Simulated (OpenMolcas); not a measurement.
**CHFO (formyl fluoride) at HF/def2-TZVP (Cholesky decomposition)**

Aim: the vertical ionisation energy of CHFO (formyl fluoride) at HF/def2-TZVP (Cholesky decomposition), from 2 runs. 

The calculation is run with OpenMolcas 26.06.

**Experimental background.**

NIST CCCBDB quotes, for the gas: dipole moment 2.02 D.

How close the calculation comes is told below.

## Step 1: The molecule

CHFO: 4 atoms, total charge 0, spin state singlet. SMILES: `O=CF`. The shape is that of a PBE0-D4/def2-TZVP optimisation.

Bond lengths: O1–C2 1.174 Å, C2–F3 1.336 Å, C2–H4 1.097 Å. Angles: O1–C2–F3 122.9°, O1–C2–H4 127.8°, F3–C2–H4 109.3°.

## Step 2: The energy at HF/def2-TZVP (Cholesky decomposition)

geom.xyz

```xyz
4

O     -0.889340     0.201180     0.827740
C     -0.046400     0.067520     0.021620
F      0.585200    -1.091810    -0.181820
H      0.350540     0.823120    -0.667550
```

job.input

```
* CHFO Hartree-Fock
>>> EXPORT MOLCAS_PRINT=2
&GATEWAY
BASLIB=$CurrDir
COORD=geom.xyz
BASIS=def2-TZVP
GROUP=NoSym
&SEWARD
MEDIUM
&SCF
PRORBITALS=1 1
```

The basis set def2-TZVP is read from a file made from the Basis Set Exchange's data (not shown).

The run is started by

```bash
$ export MOLCAS_MEM=1860
$ pymolcas job.input > job.log
```

The log of the run:

```text
--- Start Module: gateway ---
[...]
--- Stop Module: gateway /rc=_RC_ALL_IS_WELL_ ---
--- Start Module: seward ---
[...]
      Basis functions           99
--- Stop Module: seward /rc=_RC_ALL_IS_WELL_ ---
[...]
--- Start Module: scf ---
[...]
       Convergence after  12 Iterations
[...]
::    Total SCF energy                               -212.8435516378
[...]
      Total spin, S                                     0.0000000000
[...]
      Total electronic charge=   24.000000
      Total            charge=   -0.000000
[...]
      Dipole Moment (debye):
      Origin of the operator (angstrom)=   -0.0690   -0.3309    0.1952
                   X=  1.2497E+00               Y=  1.2079E+00               Z= -1.7269E+00           Total=  2.4501E+00
      Quadrupole Moment (debye*angstrom):
[...]
--- Stop Module: scf /rc=_RC_ALL_IS_WELL_ ---
[...]
```

It took 6 s on 1 thread of Arm Neoverse V1, shared host; peak memory 0.094 GiB.

## Step 3: The doublet cation

geom.xyz is that of step 2.

job.input

```
* CHFO Hartree-Fock

&GATEWAY
 BasLib
 $CurrDir
 Coord
 geom.xyz
 Basis
 def2-TZVP
 Group
 NoSym

&SEWARD
 Medium

&SCF
 UHF
 Charge
 1
 Spin
 2
 PrOrbitals
 1 1
```

The basis set def2-TZVP is read from a file made from the Basis Set Exchange's data (not shown).

The run is started by

```bash
$ export MOLCAS_MEM=1860
$ pymolcas job.input > job.log
```

The log of the run:

```text
--- Start Module: gateway ---
[...]
--- Stop Module: gateway /rc=_RC_ALL_IS_WELL_ ---
--- Start Module: seward ---
[...]
      Basis functions           99
--- Stop Module: seward /rc=_RC_ALL_IS_WELL_ ---
[...]
--- Start Module: scf ---
[...]
       Convergence after  20 Iterations
[...]
::    Total SCF energy                               -212.4351346188
[...]
      Total spin, S                                     0.5102700400
[...]
      Total electronic charge=   23.000000
      Total            charge=    1.000000
[...]
      Dipole Moment (debye):
      Origin of the operator (angstrom)=   -0.0690   -0.3309    0.1952
                   X= -2.1710E-01               Y=  2.9888E+00               Z= -9.0968E-01           Total=  3.1317E+00
      Center of Charge (angstrom)
[...]
--- Stop Module: scf /rc=_RC_ALL_IS_WELL_ ---
[...]
```

It took 11 s on 1 thread of Arm Neoverse V1, shared host; peak memory 0.094 GiB.

## Step 4: Outcome

Level: HF/def2-TZVP (Cholesky decomposition).

```
                                          quantity          value
                        singlet CHFO: total energy  -212.84355 Eh
                       singlet CHFO: dipole moment         2.45 D
                         singlet CHFO: HOMO energy      -13.96 eV
                         singlet CHFO: LUMO energy        3.50 eV
                       singlet CHFO: HOMO–LUMO gap       17.47 eV
                      doublet cation: total energy  -212.43513 Eh
doublet cation: HOMO energy (highest over α and β)      -25.50 eV
 doublet cation: LUMO energy (lowest over α and β)       -8.75 eV
                              doublet cation: ⟨S²⟩          0.771
vertical ionisation energy (to the doublet cation)      11.114 eV
```

What this shows: Removing an electron at fixed nuclei costs 11.11 eV (256 kcal/mol). −ε(HOMO) before ionisation, 13.96 eV, is 2.85 eV above this ionisation energy. At HF/def2-TZVP: The measured dipole moment is 2.02 D (NIST CCCBDB); the computed value is 0.43 D (21 %) too high. Mulliken charges (doublet cation) run from -0.06 on F3 to +0.57 on C2.
